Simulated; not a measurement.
Q: CuI (zinc blende, F-43m) is relaxed with PBEsol in a plane-wave PAW code. What lattice parameters of the conventional cell result?

A: a = 5.939 Å.

Q: Is it a metal or does it have a gap at this level?

A: A gap of 1.17 eV, direct.

Measured, for comparison: gap (eV) 3.12 [temperature not stated; as given in arXiv:2211.14644] against 1.17; a (Å) 6.053 [temperature not stated; as given in arXiv:2305.18931] against 5.939. The calculation is for a static lattice.

The cell was relaxed with PBEsol under the symmetry of its start. No spin polarisation was allowed. Spin–orbit coupling is left out wherever it is not named.

Potentials: the later of the program's two PAW sets.
